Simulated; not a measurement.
# BSiPH (quartet): one geometry, many settings at a displaced geometry (v2)

Aim: run BSiPH (quartet) at one geometry under a spread of methods and options, and see what each costs and gives.

Method: the settings change from run to run; program: unnamed code, Gaussian basis.

20 further runs of the same task are left out: 8 that didn't finish, 12 set aside as unsound or not needed.

**1. The system**

The geometry is a PBE0/def2-TZVP stationary point (not a proven minimum) with its atoms shifted at random (size 0.100 Å).

4 atoms, charge 0, spin multiplicity 4.

Atoms are counted from 1 here; the program's logs count them from 0.

Bond lengths: B1–Si2 1.927 Å, B1–P3 1.755 Å, Si2–H4 1.436 Å. Angles: Si2–B1–P3 170.3°, B1–Si2–H4 124.8°.

**2. BCCD(T) on ROHF/cc-pVDZ**

The input, in.yaml:

```yaml
crystal:
  periodic: [false, false, false]
  atoms:
    - {symbol: B, position_ang: [0.064334, -0.192872, -0.748063]}
    - {symbol: Si, position_ang: [-0.100249, -0.327904, 1.167087]}
    - {symbol: P, position_ang: [-0.023618, -0.246441, -2.500415]}
    - {symbol: H, position_ang: [0.059533, 0.767217, 2.081391]}
basis:
  gaussian: {orbitals: cc-pVDZ}
magnetization: {spin_polarized: false, initial_magnetization: 3}
correlation: {method: bccd_t, electrons: outside_noble_gas}
scf: {lower_state_search: off}
```

Launch:

```bash
$ dft run in.yaml --threads 1 --pin off --events-out ev --progress --plain --max-ram 2393MiB
```

Output, cut to the lines that bear on the results:

```text
Functional definition: HF
  name "HF"
  cite "Fock, Z. Phys. 61, 126 (1930) doi:10.1007/BF01340294"
  parent pbe
[...]
552 factors; integrals over basis functions are off by at most 1.2e-3 eV
[...]
mean field -17818.17250468 eV, -654.8057619560 hartree, gradient 1.4e-6 eV, S^2 3.750000; 0 other end points of the search recorded, 0 dependent functions left out
11 core orbitals not correlated: weight in the atoms' cores, before any rotation towards them, 1.000 or more for the frozen orbitals, at most 0.000 for the correlated occupied ones
reference -17818.17250468 eV, -654.8057619560 hartree; 8, 5 occupied and 36, 39 virtual orbitals, 552 factors
second order -6.20557402 eV of doubles, -0.09417032 eV of singles
cycle   1  -7.03242292 eV  change   -7.3e-1 eV  update   9.5e-2
[...]
cycle  23  -7.40313950 eV  change   -1.6e-5 eV  update   8.5e-6
perturbative correction -0.36006372 eV, -0.0132320976 hartree
Total energy: -17825.93570790 eV, -655.0910544121 hartree
Checks for a lower state left out: stability, starts, cluster_reference, orbital_swaps, neighbouring_geometries, increment
```

It took 8 s on 1 thread of AMD EPYC, shared host.

From the report: correlation -7.7632 eV; largest double amplitude 0.08.

**3. MP2 on UHF/def2-SVP**

Changes to in.yaml since step 2:

```diff
@@ -8,5 +8,5 @@
 basis:
-  gaussian: {orbitals: cc-pVDZ}
-magnetization: {spin_polarized: false, initial_magnetization: 3}
-correlation: {method: bccd_t, electrons: outside_noble_gas}
-scf: {lower_state_search: off}
+  gaussian: {orbitals: def2-SVP}
+magnetization: {spin_polarized: true, initial_magnetization: 3}
+correlation: {method: mp2, electrons: valence}
+output: {forces: true}
```

The command is unchanged.

Output, cut to the lines that bear on the results:

```text
Functional definition: HF
  name "HF"
  cite "Fock, Z. Phys. 61, 126 (1930) doi:10.1007/BF01340294"
  parent pbe
[...]
522 factors; integrals over basis functions are off by at most 1.1e-3 eV
[...]
mean field -17812.40626643 eV, -654.5938566088 hartree, gradient 1.8e-6 eV, S^2 4.060732; 7 other end points of the search recorded, 0 dependent functions left out
11 core orbitals not correlated: weight in the atoms' cores, before any rotation towards them, 1.000 or more for the frozen orbitals, at most 0.000 for the correlated occupied ones
reference -17812.40626643 eV, -654.5938566088 hartree; 8, 5 occupied and 36, 39 virtual orbitals, 522 factors
second order -5.65729860 eV of doubles, -0.00000000 eV of singles
[...]
Total energy: -17818.06356503 eV, -654.8017584977 hartree
Atom 0 at     0.064334    -0.192872    -0.748063 Å, force    -0.261260    -0.069575    -0.823829 eV/Å
Atom 1 at    -0.100249    -0.327904     1.167087 Å, force    -0.019927    -0.707200    -0.484903 eV/Å
Atom 2 at    -0.023618    -0.246441    -2.500415 Å, force     0.162284     0.054232     0.717208 eV/Å
Atom 3 at     0.059533     0.767217     2.081391 Å, force     0.118903     0.722543     0.591524 eV/Å
Dipole moment:    -0.000519    -0.012623     0.350246 e Å
```

Run time: 8.5 s. Hardware: 1 thread of AMD EPYC, shared host.

From the report: ⟨S²⟩ of the determinant 4.061 (pure quartet: 3.75).

**4. HF/cc-pVDZ**

Changes to in.yaml since step 3:

```diff
@@ -8,5 +8,5 @@
 basis:
-  gaussian: {orbitals: def2-SVP}
+  gaussian: {orbitals: cc-pVDZ, point_charges: [{charge: -1.00, position_ang: [2.860, 0.500, -0.340]}]}
 magnetization: {spin_polarized: true, initial_magnetization: 3}
-correlation: {method: mp2, electrons: valence}
-output: {forces: true}
+hamiltonian: {xc: hf}
+output: {forces: true, orbitals: {seedname: orbitals}}
```

Launched as before.

Output, cut to the lines that bear on the results:

```text
Functional definition: HF
  name "HF"
  cite "Fock, Z. Phys. 61, 126 (1930) doi:10.1007/BF01340294"
  parent pbe
[...]
552 factors; integrals over basis functions are off by at most 1.2e-3 eV
[...]
mean field -17819.14711306 eV, -654.8415781531 hartree, gradient 2.2e-5 eV, S^2 4.031887; 3 other end points of the search recorded, 0 dependent functions left out
[...]
reference -17819.14711306 eV, -654.8415781531 hartree; 19, 16 occupied and 36, 39 virtual orbitals, 552 factors
Total energy: -17819.14711306 eV, -654.8415781531 hartree
Atom 0 at     0.064334    -0.192872    -0.748063 Å, force     0.618359     0.222347     0.572078 eV/Å
Atom 1 at    -0.100249    -0.327904     1.167087 Å, force    -0.030832    -0.714423    -0.450434 eV/Å
Atom 2 at    -0.023618    -0.246441    -2.500415 Å, force    -0.041358    -0.065270    -0.761543 eV/Å
Atom 3 at     0.059533     0.767217     2.081391 Å, force     0.146522     0.719297     0.637291 eV/Å
Dipole moment:     0.407590     0.067594     0.361810 e Å
```

Run time: 5.5 s. Hardware: 1 thread of AMD EPYC, shared host.

From the report: ⟨S²⟩ of the determinant 4.032 (pure quartet: 3.75).

**5. MP2 on ROHF/cc-pVDZ**

The input, in.yaml:

```yaml
crystal:
  periodic: [false, false, false]
  atoms:
    - {symbol: B, position_ang: [0.064334, -0.192872, -0.748063]}
    - {symbol: Si, position_ang: [-0.100249, -0.327904, 1.167087]}
    - {symbol: P, position_ang: [-0.023618, -0.246441, -2.500415]}
    - {symbol: H, position_ang: [0.059533, 0.767217, 2.081391]}
basis:
  gaussian: {orbitals: cc-pVDZ}
magnetization: {spin_polarized: false, initial_magnetization: 3}
correlation: {method: mp2, electrons: outside_noble_gas}
output: {forces: true}
```

Same command.

Output, cut to the lines that bear on the results:

```text
Functional definition: HF
  name "HF"
  cite "Fock, Z. Phys. 61, 126 (1930) doi:10.1007/BF01340294"
  parent pbe
[...]
552 factors; integrals over basis functions are off by at most 1.2e-3 eV
[...]
mean field -17818.17250468 eV, -654.8057619560 hartree, gradient 1.4e-6 eV, S^2 3.750000; 6 other end points of the search recorded, 0 dependent functions left out
[...]
11 core orbitals not correlated: weight in the atoms' cores, before any rotation towards them, 1.000 or more for the frozen orbitals, at most 0.000 for the correlated occupied ones
reference -17818.17250468 eV, -654.8057619560 hartree; 8, 5 occupied and 36, 39 virtual orbitals, 552 factors
second order -6.20557402 eV of doubles, -0.09417032 eV of singles
[...]
Total energy: -17824.47224902 eV, -655.0372732902 hartree
Atom 0 at     0.064334    -0.192872    -0.748063 Å, force    -0.153887     0.008369    -0.068586 eV/Å
Atom 1 at    -0.100249    -0.327904     1.167087 Å, force    -0.082542    -0.887148    -0.236165 eV/Å
Atom 2 at    -0.023618    -0.246441    -2.500415 Å, force     0.096267     0.014837    -0.389665 eV/Å
Atom 3 at     0.059533     0.767217     2.081391 Å, force     0.140162     0.863943     0.694417 eV/Å
Dipole moment:    -0.000651    -0.013588     0.301262 e Å
```

Run time: 12 s. Hardware: 1 thread of AMD EPYC, shared host.

**6. HF/6-31G**

Changes to in.yaml since step 5:

```diff
@@ -8,5 +8,6 @@
 basis:
-  gaussian: {orbitals: cc-pVDZ}
+  gaussian: {orbitals: 6-31G}
 magnetization: {spin_polarized: false, initial_magnetization: 3}
-correlation: {method: mp2, electrons: outside_noble_gas}
-output: {forces: true}
+hamiltonian: {xc: hf}
+accuracy: high
+output: {orbitals: {seedname: orbitals}}
```

Same command.

Output:

```text
Functional definition: HF
  name "HF"
  cite "Fock, Z. Phys. 61, 126 (1930) doi:10.1007/BF01340294"
  parent pbe
  exchange = exact_x
  correlation = 0
802 factors; integrals over basis functions are off by at most 3.0e-9 eV
mean field evaluation 1: about -17814.1215 eV, gradient 1.1e1 eV
mean field evaluation 2: about -17814.1274 eV, gradient 1.1e1 eV
mean field evaluation 4: about -17815.5004 eV, gradient 3.1e0 eV
mean field evaluation 8: about -17815.6185 eV, gradient 1.3e-1 eV
mean field evaluation 16: about -17815.6509 eV, gradient 6.1e-1 eV
mean field evaluation 32: about -17815.6439 eV, gradient 1.1e0 eV
mean field evaluation 64: about -17815.5977 eV, gradient 8.6e-1 eV
mean field evaluation 96: about -17815.7018 eV, gradient 1.9e-1 eV
mean field evaluation 128: about -17815.7030 eV, gradient 1.7e-1 eV
mean field -17815.70739719 eV, -654.7151709266 hartree, gradient 2.4e-8 eV, S^2 3.750000; 3 other end points of the search recorded, 0 dependent functions left out
reference -17815.70739719 eV, -654.7151709266 hartree; 19, 16 occupied and 18, 21 virtual orbitals, 802 factors
Total energy: -17815.70739719 eV, -654.7151709266 hartree
```

Wall time 3.8 s (1 thread of AMD EPYC, shared host).

**7. BCCD on ROHF/cc-pVDZ**

Changes to in.yaml since step 6:

```diff
@@ -8,6 +8,4 @@
 basis:
-  gaussian: {orbitals: 6-31G}
+  gaussian: {orbitals: cc-pVDZ}
 magnetization: {spin_polarized: false, initial_magnetization: 3}
-hamiltonian: {xc: hf}
-accuracy: high
-output: {orbitals: {seedname: orbitals}}
+correlation: {method: bccd, electrons: valence}
```

The command is unchanged.

Output, cut to the lines that bear on the results:

```text
Functional definition: HF
  name "HF"
  cite "Fock, Z. Phys. 61, 126 (1930) doi:10.1007/BF01340294"
  parent pbe
[...]
552 factors; integrals over basis functions are off by at most 1.2e-3 eV
[...]
mean field -17818.17250468 eV, -654.8057619560 hartree, gradient 1.4e-6 eV, S^2 3.750000; 14 other end points of the search recorded, 0 dependent functions left out
[...]
determinant -17818.17250468 eV, -654.8057619560 hartree, with singles and doubles -17825.57877564 eV, -655.0779373936 hartree
determinant -17818.06612289 eV, -654.8018524971 hartree, with singles and doubles -17825.50383456 eV, -655.0751833598 hartree
determinant -17815.75312062 eV, -654.7168512316 hartree, with singles and doubles -17823.75902501 eV, -655.0110627913 hartree
determinant -17815.43547606 eV, -654.7051780092 hartree, with singles and doubles -17823.07177755 eV, -654.9858069128 hartree
[...]
determinant -17814.91071140 eV, -654.6858932638 hartree, with singles and doubles -17822.71335002 eV, -654.9726349442 hartree
determinant -17814.81474052 eV, -654.6823663990 hartree, with singles and doubles -17822.85829839 eV, -654.9779616985 hartree
determinant -17818.17250468 eV, -654.8057619560 hartree, with singles and doubles -17825.58407757 eV, -655.0781322357 hartree
determinant -17818.06612289 eV, -654.8018524971 hartree, with singles and doubles -17825.50973167 eV, -655.0754000744 hartree
11 core orbitals not correlated: weight in the atoms' cores, before any rotation towards them, 1.000 or more for the frozen orbitals, at most 0.000 for the correlated occupied ones
reference -17818.17250468 eV, -654.8057619560 hartree; 8, 5 occupied and 36, 39 virtual orbitals, 552 factors
second order -6.20557402 eV of doubles, -0.09417032 eV of singles
cycle   1  -7.40430788 eV  change    7.3e-3 eV  update   2.2e-2
[...]
cycle  21  -7.40313287 eV  change   -4.9e-6 eV  update   5.3e-6
Total energy: -17825.57563755 eV, -655.0778220710 hartree
```

It took 41 s on 1 thread of AMD EPYC, shared host.

From the report: correlation -7.4031 eV; largest double amplitude 0.08.

**8. CCSD on UHF/6-31G**

Changes to in.yaml since step 7:

```diff
@@ -8,4 +8,4 @@
 basis:
-  gaussian: {orbitals: cc-pVDZ}
-magnetization: {spin_polarized: false, initial_magnetization: 3}
-correlation: {method: bccd, electrons: valence}
+  gaussian: {orbitals: 6-31G, point_charges: [{charge: -1.00, position_ang: [3.264, -0.127, 0.045]}]}
+magnetization: {spin_polarized: true, initial_magnetization: 3}
+correlation: {method: ccsd, electrons: outside_noble_gas}
```

The command is unchanged.

Output, cut to the lines that bear on the results:

```text
Functional definition: HF
  name "HF"
  cite "Fock, Z. Phys. 61, 126 (1930) doi:10.1007/BF01340294"
  parent pbe
[...]
438 factors; integrals over basis functions are off by at most 1.9e-4 eV
[...]
mean field -17816.49801393 eV, -654.7442255560 hartree, gradient 8.0e-6 eV, S^2 4.033559; 12 other end points of the search recorded, 0 dependent functions left out
determinant -17816.49801393 eV, -654.7442255560 hartree, with singles and doubles -17820.37893534 eV, -654.8868467871 hartree
determinant -17816.14627099 eV, -654.7312992413 hartree, with singles and doubles -17820.06642284 eV, -654.8753621647 hartree
determinant -17814.20108391 eV, -654.6598149343 hartree, with singles and doubles -17818.50690461 eV, -654.8180509267 hartree
determinant -17813.96927906 eV, -654.6512962632 hartree, with singles and doubles -17817.22395769 eV, -654.7709034969 hartree
determinant -17816.49801393 eV, -654.7442255560 hartree, with singles and doubles -17820.38377551 eV, -654.8870246599 hartree
determinant -17816.14627099 eV, -654.7312992413 hartree, with singles and doubles -17820.06915685 eV, -654.8754626375 hartree
11 core orbitals not correlated: weight in the atoms' cores, before any rotation towards them, 1.000 or more for the frozen orbitals, at most 0.000 for the correlated occupied ones
reference -17816.49801393 eV, -654.7442255560 hartree; 8, 5 occupied and 18, 21 virtual orbitals, 438 factors
second order -2.87561116 eV of doubles, -0.00000000 eV of singles
cycle   1  -3.88575937 eV  change    2.2e-6 eV  update   2.7e-6
Total energy: -17820.38377331 eV, -654.8870245792 hartree
```

Wall time 13 s (1 thread of AMD EPYC, shared host).

From the report: ⟨S²⟩ of the determinant 4.034 (pure quartet: 3.75); correlation -3.8858 eV; T1 0.051; largest double amplitude 0.08.

**9. MP2 on ROHF/def2-SVP**

The input, in.yaml:

```yaml
crystal:
  periodic: [false, false, false]
  atoms:
    - {symbol: B, position_ang: [0.064334, -0.192872, -0.748063]}
    - {symbol: Si, position_ang: [-0.100249, -0.327904, 1.167087]}
    - {symbol: P, position_ang: [-0.023618, -0.246441, -2.500415]}
    - {symbol: H, position_ang: [0.059533, 0.767217, 2.081391]}
basis:
  gaussian: {orbitals: def2-SVP}
magnetization: {spin_polarized: false, initial_magnetization: 3}
correlation: {method: mp2, electrons: outside_noble_gas}
accuracy: high
```

The command is unchanged.

Output, cut to the lines that bear on the results:

```text
Functional definition: HF
  name "HF"
  cite "Fock, Z. Phys. 61, 126 (1930) doi:10.1007/BF01340294"
  parent pbe
[...]
1007 factors; integrals over basis functions are off by at most 4.0e-9 eV
[...]
mean field -17812.07808504 eV, -654.5817961649 hartree, gradient 7.2e-8 eV, S^2 3.750000; 6 other end points of the search recorded, 0 dependent functions left out
[...]
11 core orbitals not correlated: weight in the atoms' cores, before any rotation towards them, 1.000 or more for the frozen orbitals, at most 0.000 for the correlated occupied ones
reference -17812.07808504 eV, -654.5817961649 hartree; 8, 5 occupied and 36, 39 virtual orbitals, 1007 factors
second order -6.13655945 eV of doubles, -0.08985392 eV of singles
Total energy: -17818.30449841 eV, -654.8106126360 hartree
```

Wall time 14 s (1 thread of AMD EPYC, shared host).

**10. BCCD(T) on ROHF/STO-3G**

Changes to in.yaml since step 9:

```diff
@@ -8,5 +8,5 @@
 basis:
-  gaussian: {orbitals: def2-SVP}
+  gaussian: {orbitals: STO-3G}
 magnetization: {spin_polarized: false, initial_magnetization: 3}
-correlation: {method: mp2, electrons: outside_noble_gas}
-accuracy: high
+correlation: {method: bccd_t, electrons: valence}
+scf: {lower_state_search: light}
```

Same command.

Output, cut to the lines that bear on the results:

```text
Functional definition: HF
  name "HF"
  cite "Fock, Z. Phys. 61, 126 (1930) doi:10.1007/BF01340294"
  parent pbe
[...]
266 factors; integrals over basis functions are off by at most 3.3e-5 eV
[...]
mean field -17613.14488403 eV, -647.2711358696 hartree, gradient 1.7e-7 eV, S^2 3.750000; 11 other end points of the search recorded, 0 dependent functions left out
[...]
determinant -17613.14488403 eV, -647.2711358696 hartree, with singles and doubles -17616.92275262 eV, -647.4099699797 hartree
determinant -17613.03421735 eV, -647.2670689444 hartree, with singles and doubles -17616.86280617 eV, -647.4077669883 hartree
determinant -17612.10671803 eV, -647.2329839731 hartree, with singles and doubles -17616.65431535 eV, -647.4001050920 hartree
determinant -17612.07941885 eV, -647.2319807465 hartree, with singles and doubles -17617.05151996 eV, -647.4147020921 hartree
[...]
determinant -17613.03421735 eV, -647.2670689444 hartree, with singles and doubles -17616.87194647 eV, -647.4081028881 hartree
determinant -17612.10671803 eV, -647.2329839731 hartree, with singles and doubles -17616.76326601 eV, -647.4041089549 hartree
determinant -17612.07941885 eV, -647.2319807465 hartree, with singles and doubles -17616.86731029 eV, -647.4079325117 hartree
[...]
11 core orbitals not correlated: weight in the atoms' cores, before any rotation towards them, 0.999 or more for the frozen orbitals, at most 0.000 for the correlated occupied ones
reference -17613.14488403 eV, -647.2711358696 hartree; 8, 5 occupied and 5, 8 virtual orbitals, 266 factors
second order -3.00588068 eV of doubles, -0.02813354 eV of singles
cycle   1  -3.79074220 eV  change   -7.0e-3 eV  update   3.4e-2
[...]
cycle  22  -3.77484195 eV  change    3.2e-6 eV  update   7.3e-6
perturbative correction -0.10744144 eV, -0.0039484001 hartree
Total energy: -17617.02716741 eV, -647.4138071526 hartree
```

Run time: 5.5 s. Hardware: 1 thread of AMD EPYC, shared host.

From the report: correlation -3.8823 eV; largest double amplitude 0.14.

**11. The runs in one table**

Where basis and cores are those of an earlier RCCSDT(Q)/cc-pVDZ run (-17826.0223 eV), and the state is the same kind, the miss against it is given.

```tsv
level	correlated	functions	energy (eV)	from RCCSDT(Q) (meV)	time
BCCD(T) on ROHF/cc-pVDZ	outside noble gas	55	-17825.9357	86.6	8 s
MP2 on UHF/def2-SVP	valence	55	-17818.0636		8.5 s
HF/cc-pVDZ (beside a point charge)		55	-17819.1471		5.5 s
MP2 on ROHF/cc-pVDZ	outside noble gas	55	-17824.4722	1550.1	12 s
HF/6-31G		37	-17815.7074		3.8 s
BCCD on ROHF/cc-pVDZ	valence	55	-17825.5756	446.7	41 s
CCSD on UHF/6-31G (beside a point charge)	outside noble gas	37	-17820.3838		13 s
MP2 on ROHF/def2-SVP	outside noble gas	55	-17818.3045		14 s
BCCD(T) on ROHF/STO-3G	valence	24	-17617.0272		5.5 s
```

**12. Outcome**

| quantity | value |
| --- | --- |
| runs | 9 |
| quickest | HF/6-31G, 3.8 s |
| slowest | BCCD on ROHF/cc-pVDZ, 41 s |

Total energies in different bases, with other cores or another treatment of relativity can't be set against each other. BCCD on ROHF/cc-pVDZ took 11 times as long as HF/6-31G; the jobs differ in more than the method. Among the correlated runs with a miss given, it spans +87 to +1550 meV.
